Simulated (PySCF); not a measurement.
# C₂H₂Cl₂: core binding energies at several levels of theory, part 3 of 3

PySCF 2.14.0. Atoms count from 0.

**13. Core holes by ΔSCF: SCAN, X2C**

The job: settings as JSON, then the geometry in Å.

```
{"job": {"kind": "xps", "basis": "def2-TZVP"}, "charge": 0, "multiplicity": 1}
Cl    -3.224757     0.105289     0.756101
C     -1.734357    -0.722613     0.533169
C     -0.575677    -0.073683     0.422342
Cl     0.913973    -0.902722     0.200712
H     -1.811690    -1.811144     0.490653
H     -0.498683     1.014887     0.465079
```

Method: delta-SCF UKS SCAN, def2-TZVP on the ionised atom, pcseg-1 elsewhere, spin-free X2C.

The log of the run:

```text
ground state, core basis on atom 0 (Cl), 93 functions
  cycle   1  E = -1000.34912612  |g| = 1.96e-01
  cycle   2  E = -1000.35459388  |g| = 1.50e-01
  cycle   3  E = -1000.35960603  |g| = 4.09e-02
  cycle   4  E = -1000.35970370  |g| = 3.22e-02
  cycle   5  E = -1000.36000286  |g| = 4.53e-03
  cycle   6  E = -1000.36000335  |g| = 2.41e-03
  cycle   7  E = -1000.36000551  |g| = 4.51e-04
  E(ground) = -1000.35447131 Eh
hole in Cl 1s of atom 0
  cycle   1  E = -895.12543640  |g| = 3.72e+00
  cycle   2  E = -893.40488819  |g| = 2.30e+00
  cycle   3  E = -890.46605317  |g| = 2.42e+00
  cycle   4  E = -896.05116780  |g| = 5.17e-01
  cycle   5  E = -896.05218632  |g| = 5.50e-01
  cycle   6  E = -896.21547889  |g| = 5.26e-02
  cycle   7  E = -896.21753417  |g| = 1.37e-02
  cycle   8  E = -896.21760304  |g| = 9.17e-03
  cycle   9  E = -896.21764078  |g| = 3.33e-03
  cycle  10  E = -896.21764770  |g| = 6.59e-04
  cycle  11  E = -896.21764818  |g| = 1.60e-04
  E(ion) = -896.22227646 Eh   <S^2> = 0.7523   hole on atom = 1.000   binding energy = 2833.581 eV
hole in Cl 2p of atom 0
  cycle   1  E = -992.26052045  |g| = 1.61e+00
  cycle   2  E = -990.17930216  |g| = 1.90e+00
  cycle   3  E = -991.91659159  |g| = 1.03e+00
  cycle   4  E = -992.66362651  |g| = 2.78e-01
  cycle   5  E = -992.67730938  |g| = 2.51e-01
  cycle   6  E = -992.70847329  |g| = 5.77e-02
  cycle   7  E = -992.71010153  |g| = 2.03e-02
  cycle   8  E = -992.71032410  |g| = 3.77e-03
  cycle   9  E = -992.71033043  |g| = 9.06e-04
  cycle  10  E = -992.71033145  |g| = 4.03e-04
  E(ion) = -992.71242697 Eh   <S^2> = 0.7512   hole on atom = 1.001   binding energy = 207.951 eV
  2p3/2 = 207.349 eV   2p1/2 = 208.972 eV
ground state, core basis on atom 1 (C), 91 functions
  cycle   1  E = -1000.35356815  |g| = 2.40e-02
  cycle   2  E = -1000.35330387  |g| = 3.74e-02
  cycle   3  E = -1000.35370210  |g| = 9.93e-03
  cycle   4  E = -1000.35372691  |g| = 3.03e-03
  cycle   5  E = -1000.35372555  |g| = 1.11e-03
  cycle   6  E = -1000.35372666  |g| = 2.29e-04
  E(ground) = -1000.36238860 Eh
hole in C 1s of atom 1
  cycle   1  E = -989.03094136  |g| = 1.47e+00
  cycle   2  E = -987.50047157  |g| = 2.12e+00
  cycle   3  E = -989.40478030  |g| = 5.72e-01
  cycle   4  E = -989.52820738  |g| = 3.45e-01
  cycle   5  E = -989.58537256  |g| = 1.61e-01
  cycle   6  E = -989.59802167  |g| = 2.30e-02
  cycle   7  E = -989.59838287  |g| = 1.34e-02
  cycle   8  E = -989.59858751  |g| = 6.91e-03
  cycle   9  E = -989.59869981  |g| = 4.37e-03
  cycle  10  E = -989.59875313  |g| = 2.00e-03
  cycle  11  E = -989.59875835  |g| = 5.37e-04
  cycle  12  E = -989.59875756  |g| = 1.73e-04
  E(ion) = -989.60298538 Eh   <S^2> = 0.8145   hole on atom = 1.000   binding energy = 292.778 eV
```

It took 9.3 s on 1 thread of Arm Neoverse N1, shared host; peak memory 0.45 GiB.

The holes in one table. −ε is the ground-state orbital energy:

```tsv
hole	stands for	environment	ΔSCF (eV; 2p as the shell's mean)	−ε (eV)	⟨S²⟩	measured (eV)
Cl1s on Cl0	Cl0, Cl3	chlorine bonded to C	2833.58	2765.1	0.752	–
Cl2p on Cl0	Cl0, Cl3	chlorine bonded to C	207.89	194.3	0.751	–
C1s on C1	C1, C2	alkene CH	292.78	275.7	0.815	292.34
```

Measured: gas; Wang, Chong, Molecules 2025, 30, 2887 (The role of exchange energy in modeling core-electron binding energies of strongly polar bonds).

Each hole run stands for the others of its class of like atoms.

With the spin-orbit splitting: Cl0 2p3/2 207.35, 2p1/2 208.97 eV. The table gives each 2p level as the mean over the whole 2p shell (two parts 2p3/2, one part 2p1/2), which differs a little from the single hole in the log.

**14. Core-electron binding energies: SCAN, X2C**

Same as in step 13 but for these lines:

```diff
@@ -1,2 +1,2 @@
-{"job": {"kind": "xps", "basis": "def2-TZVP"}, "charge": 0, "multiplicity": 1}
+{"job": {"kind": "xps", "basis": "unc-def2-TZVP"}, "charge": 0, "multiplicity": 1}
 Cl    -3.224757     0.105289     0.756101
```

With the program's defaults for keys left out, this is: delta-SCF UKS SCAN, unc-def2-TZVP on the ionised atom, pcseg-1 elsewhere, spin-free X2C.

The log of the run:

```text
ground state, core basis on atom 0 (Cl), 119 functions
  cycle   1  E = -1000.51761320  |g| = 2.15e-01
  cycle   2  E = -1000.52303046  |g| = 1.58e-01
  cycle   3  E = -1000.52812465  |g| = 4.51e-02
  cycle   4  E = -1000.52818227  |g| = 3.72e-02
  cycle   5  E = -1000.52857639  |g| = 5.65e-03
  cycle   6  E = -1000.52858401  |g| = 2.64e-03
  cycle   7  E = -1000.52858465  |g| = 5.09e-04
  cycle   8  E = -1000.52858589  |g| = 2.02e-04
  E(ground) = -1000.52329455 Eh
hole in Cl 1s of atom 0
  cycle   1  E = -895.30637108  |g| = 5.47e+00
  cycle   2  E = -893.56969442  |g| = 2.75e+00
  cycle   3  E = -888.66280718  |g| = 3.18e+00
  cycle   4  E = -896.30857451  |g| = 6.20e-01
  cycle   5  E = -896.22181870  |g| = 7.71e-01
  cycle   6  E = -896.54181518  |g| = 6.48e-02
  cycle   7  E = -896.54416276  |g| = 2.66e-02
  cycle   8  E = -896.54456133  |g| = 1.17e-02
  cycle   9  E = -896.54460945  |g| = 6.50e-03
  cycle  10  E = -896.54463171  |g| = 1.09e-03
  cycle  11  E = -896.54463190  |g| = 3.53e-04
  E(ion) = -896.54702763 Eh   <S^2> = 0.7526   hole on atom = 1.000   binding energy = 2829.338 eV
hole in Cl 2p of atom 0
  cycle   1  E = -992.44029921  |g| = 1.71e+00
  cycle   2  E = -990.29302136  |g| = 2.03e+00
  cycle   3  E = -992.09588627  |g| = 1.05e+00
  cycle   4  E = -992.85638986  |g| = 2.86e-01
  cycle   5  E = -992.86459981  |g| = 2.70e-01
  cycle   6  E = -992.89990315  |g| = 5.79e-02
  cycle   7  E = -992.90144995  |g| = 2.35e-02
  cycle   8  E = -992.90174034  |g| = 4.58e-03
  cycle   9  E = -992.90174913  |g| = 1.06e-03
  cycle  10  E = -992.90174888  |g| = 4.85e-04
  E(ion) = -992.90323889 Eh   <S^2> = 0.7516   hole on atom = 1.001   binding energy = 207.352 eV
  2p3/2 = 206.750 eV   2p1/2 = 208.400 eV
ground state, core basis on atom 1 (C), 106 functions
  cycle   1  E = -1000.35621216  |g| = 1.12e-01
  cycle   2  E = -1000.35602541  |g| = 3.25e-02
  cycle   3  E = -1000.35535241  |g| = 5.82e-02
  cycle   4  E = -1000.35631526  |g| = 8.13e-03
  cycle   5  E = -1000.35633564  |g| = 1.56e-03
  cycle   6  E = -1000.35633570  |g| = 2.29e-04
  E(ground) = -1000.36473557 Eh
hole in C 1s of atom 1
  cycle   1  E = -989.03094978  |g| = 1.51e+00
  cycle   2  E = -987.42708676  |g| = 2.30e+00
  cycle   3  E = -989.45908936  |g| = 5.19e-01
  cycle   4  E = -989.51826814  |g| = 4.09e-01
  cycle   5  E = -989.60574570  |g| = 1.47e-01
  cycle   6  E = -989.61570952  |g| = 2.51e-02
  cycle   7  E = -989.61609500  |g| = 1.43e-02
  cycle   8  E = -989.61630386  |g| = 6.89e-03
  cycle   9  E = -989.61639791  |g| = 4.27e-03
  cycle  10  E = -989.61644941  |g| = 1.80e-03
  cycle  11  E = -989.61645375  |g| = 5.46e-04
  cycle  12  E = -989.61645375  |g| = 1.88e-04
  E(ion) = -989.62059336 Eh   <S^2> = 0.8160   hole on atom = 1.000   binding energy = 292.363 eV
```

Run time: 11 s. Hardware: 1 thread of Arm Neoverse N1, shared host; peak memory 0.45 GiB.

Binding energies by hole, beside the orbital energy of the ground state; the difference holds orbital relaxation and, for a density functional, its self-interaction error:

```tsv
hole	stands for	environment	ΔSCF (eV; 2p as the shell's mean)	−ε (eV)	⟨S²⟩	measured (eV)
Cl1s on Cl0	Cl0, Cl3	chlorine bonded to C	2829.34	2764.2	0.753	–
Cl2p on Cl0	Cl0, Cl3	chlorine bonded to C	207.30	194.0	0.752	–
C1s on C1	C1, C2	alkene CH	292.36	275.8	0.816	292.34
```

Measured: gas; Wang, Chong, Molecules 2025, 30, 2887 (The role of exchange energy in modeling core-electron binding energies of strongly polar bonds).

Each hole run stands for the others of its class of like atoms.

With the spin-orbit splitting: Cl0 2p3/2 206.75, 2p1/2 208.40 eV. The table gives each 2p level as the mean over the whole 2p shell (two parts 2p3/2, one part 2p1/2), which differs a little from the single hole in the log.

**15. Core-electron binding energies: SCAN, non-relativistic**

Same as in step 14 but for these lines:

```diff
@@ -1,2 +1,2 @@
-{"job": {"kind": "xps", "basis": "unc-def2-TZVP"}, "charge": 0, "multiplicity": 1}
+{"job": {"kind": "xps", "x2c": false}, "charge": 0, "multiplicity": 1}
 Cl    -3.224757     0.105289     0.756101
```

With the program's defaults for keys left out, this is: delta-SCF UKS SCAN, pcX-2 on the ionised atom, pcseg-1 elsewhere, non-relativistic.

The log of the run:

```text
ground state, core basis on atom 0 (Cl), 116 functions
  cycle   1  E = -997.81930695  |g| = 4.93e-01
  cycle   2  E = -997.82500083  |g| = 1.17e-01
  cycle   3  E = -997.82697952  |g| = 8.61e-02
  cycle   4  E = -997.82832284  |g| = 4.18e-02
  cycle   5  E = -997.82879167  |g| = 9.05e-03
  cycle   6  E = -997.82881133  |g| = 1.58e-03
  cycle   7  E = -997.82881154  |g| = 4.72e-04
  E(ground) = -997.82250092 Eh
hole in Cl 1s of atom 0
  cycle   1  E = -892.98551269  |g| = 5.42e+00
  cycle   2  E = -891.43833631  |g| = 2.64e+00
  cycle   3  E = -887.37425181  |g| = 2.84e+00
  cycle   4  E = -894.02531150  |g| = 5.58e-01
  cycle   5  E = -893.95883949  |g| = 6.81e-01
  cycle   6  E = -894.20769670  |g| = 5.93e-02
  cycle   7  E = -894.21027978  |g| = 1.92e-02
  cycle   8  E = -894.21050509  |g| = 5.54e-03
  cycle   9  E = -894.21051539  |g| = 1.74e-03
  cycle  10  E = -894.21051591  |g| = 1.33e-03
  cycle  11  E = -894.21051801  |g| = 3.82e-04
  E(ion) = -894.21280829 Eh   <S^2> = 0.7526   hole on atom = 1.000   binding energy = 2819.363 eV
hole in Cl 2p of atom 0
  cycle   1  E = -989.74192390  |g| = 1.69e+00
  cycle   2  E = -987.78240900  |g| = 1.95e+00
  cycle   3  E = -989.40490884  |g| = 1.04e+00
  cycle   4  E = -990.15739606  |g| = 2.69e-01
  cycle   5  E = -990.16823433  |g| = 2.46e-01
  cycle   6  E = -990.19740904  |g| = 6.05e-02
  cycle   7  E = -990.19920722  |g| = 1.97e-02
  cycle   8  E = -990.19941098  |g| = 3.82e-03
  cycle   9  E = -990.19941793  |g| = 8.66e-04
  cycle  10  E = -990.19941705  |g| = 4.07e-04
  E(ion) = -990.20124857 Eh   <S^2> = 0.7514   hole on atom = 1.001   binding energy = 207.385 eV
  2p3/2 = 206.777 eV   2p1/2 = 208.404 eV
ground state, core basis on atom 1 (C), 105 functions
  cycle   1  E = -997.80897747  |g| = 4.38e-02
  cycle   2  E = -997.80870589  |g| = 3.78e-02
  cycle   3  E = -997.80896063  |g| = 2.51e-02
  cycle   4  E = -997.80912449  |g| = 9.27e-03
  cycle   5  E = -997.80914749  |g| = 1.54e-03
  cycle   6  E = -997.80914804  |g| = 2.93e-04
  E(ground) = -997.81769326 Eh
hole in C 1s of atom 1
  cycle   1  E = -986.48786220  |g| = 1.51e+00
  cycle   2  E = -984.91293254  |g| = 2.28e+00
  cycle   3  E = -986.91898590  |g| = 5.11e-01
  cycle   4  E = -986.97372340  |g| = 4.11e-01
  cycle   5  E = -987.06283056  |g| = 1.40e-01
  cycle   6  E = -987.07177994  |g| = 2.60e-02
  cycle   7  E = -987.07217854  |g| = 1.42e-02
  cycle   8  E = -987.07237697  |g| = 6.43e-03
  cycle   9  E = -987.07246186  |g| = 4.07e-03
  cycle  10  E = -987.07251002  |g| = 1.77e-03
  cycle  11  E = -987.07251553  |g| = 5.40e-04
  cycle  12  E = -987.07251436  |g| = 1.86e-04
  E(ion) = -987.07699954 Eh   <S^2> = 0.8140   hole on atom = 1.000   binding energy = 292.269 eV
```

It took 11 s on 1 thread of Arm Neoverse N1, shared host; peak memory 0.45 GiB.

Binding energies by hole, beside the orbital energy of the ground state; the difference holds orbital relaxation and, for a density functional, its self-interaction error:

```tsv
hole	stands for	environment	ΔSCF (eV; 2p as the shell's mean)	−ε (eV)	⟨S²⟩	measured (eV)
Cl1s on Cl0	Cl0, Cl3	chlorine bonded to C	2819.36	2754.3	0.753	–
Cl2p on Cl0	Cl0, Cl3	chlorine bonded to C	207.32	194.0	0.751	–
C1s on C1	C1, C2	alkene CH	292.27	275.7	0.814	292.34
```

Measured: gas; Wang, Chong, Molecules 2025, 30, 2887 (The role of exchange energy in modeling core-electron binding energies of strongly polar bonds).

Each hole run stands for the others of its class of like atoms.

With the spin-orbit splitting: Cl0 2p3/2 206.78, 2p1/2 208.40 eV. The table gives each 2p level as the mean over the whole 2p shell (two parts 2p3/2, one part 2p1/2), which differs a little from the single hole in the log.

**16. Outcome**

The summary covers parts 1 to 3.

| quantity | value |
| --- | --- |
| point group | C2h |
| rotational constants (main isotopes) | 53.20, 1.54, 1.49 GHz |
| Cl1s binding energies, SCAN/pcX-2 | Cl0 2829.41 eV |
| Cl2p binding energies, SCAN/pcX-2 | Cl0 207.34 eV |
| C1s binding energies, SCAN/pcX-2 | C1 292.37 eV |
| Cl1s binding energies, r2SCAN/pcX-2 | Cl0 2828.92 eV |
| Cl2p binding energies, r2SCAN/pcX-2 | Cl0 207.23 eV |
| C1s binding energies, r2SCAN/pcX-2 | C1 292.29 eV |
| Cl1s binding energies, B3LYP/pcX-2 | Cl0 2827.02 eV |
| Cl2p binding energies, B3LYP/pcX-2 | Cl0 206.92 eV |
| C1s binding energies, B3LYP/pcX-2 | C1 292.38 eV |
| Cl1s binding energies, PBE0/pcX-2 | Cl0 2826.42 eV |
| Cl2p binding energies, PBE0/pcX-2 | Cl0 206.75 eV |
| C1s binding energies, PBE0/pcX-2 | C1 291.90 eV |
| Cl1s binding energies, PBE/pcX-2 | Cl0 2824.91 eV |
| Cl2p binding energies, PBE/pcX-2 | Cl0 206.27 eV |
| C1s binding energies, PBE/pcX-2 | C1 291.40 eV |
| Cl1s binding energies, TPSS/pcX-2 | Cl0 2827.60 eV |
| Cl2p binding energies, TPSS/pcX-2 | Cl0 206.23 eV |
| C1s binding energies, TPSS/pcX-2 | C1 292.15 eV |
| Cl1s binding energies, HF/pcX-2 | Cl0 2830.44 eV |
| Cl2p binding energies, HF/pcX-2 | Cl0 206.80 eV |
| Cl1s binding energies, CAM-B3LYP/pcX-2 | Cl0 2827.62 eV |
| Cl2p binding energies, CAM-B3LYP/pcX-2 | Cl0 206.87 eV |
| C1s binding energies, CAM-B3LYP/pcX-2 | C1 292.36 eV |
| Cl1s binding energies, SCAN/pcX-1 | Cl0 2829.44 eV |
| Cl2p binding energies, SCAN/pcX-1 | Cl0 207.47 eV |
| C1s binding energies, SCAN/pcX-1 | C1 292.39 eV |
| Cl1s binding energies, SCAN/cc-pCVTZ | Cl0 2827.96 eV |
| Cl2p binding energies, SCAN/cc-pCVTZ | Cl0 207.35 eV |
| C1s binding energies, SCAN/cc-pCVTZ | C1 292.42 eV |
| Cl1s binding energies, SCAN/def2-TZVP | Cl0 2833.58 eV |
| Cl2p binding energies, SCAN/def2-TZVP | Cl0 207.89 eV |
| C1s binding energies, SCAN/def2-TZVP | C1 292.78 eV |
| Cl1s binding energies, SCAN/unc-def2-TZVP | Cl0 2829.34 eV |
| Cl2p binding energies, SCAN/unc-def2-TZVP | Cl0 207.30 eV |
| C1s binding energies, SCAN/unc-def2-TZVP | C1 292.36 eV |
| Cl1s binding energies, SCAN/pcX-2, non-relativistic | Cl0 2819.36 eV |
| Cl2p binding energies, SCAN/pcX-2, non-relativistic | Cl0 207.32 eV |
| C1s binding energies, SCAN/pcX-2, non-relativistic | C1 292.27 eV |

Single values in the summary come from the first run of each kind that ended normally (SCAN/pcX-2), which need not be the best level. At SCAN/pcX-2 the measured binding energy compared here is missed by +0.03 eV. At PBE0/pcX-2 the measured binding energy compared here is missed by -0.44 eV. At PBE/pcX-2 the measured binding energy compared here is missed by -0.94 eV. At TPSS/pcX-2 the measured binding energy compared here is missed by -0.19 eV. At CAM-B3LYP/pcX-2 the measured binding energy compared here is missed by +0.02 eV. At SCAN/pcX-1 the measured binding energy compared here is missed by +0.05 eV. At SCAN/def2-TZVP the measured binding energy compared here is missed by +0.44 eV. At SCAN/unc-def2-TZVP the measured binding energy compared here is missed by +0.02 eV. At SCAN/pcX-2, non-relativistic the measured binding energy compared here is missed by -0.07 eV.
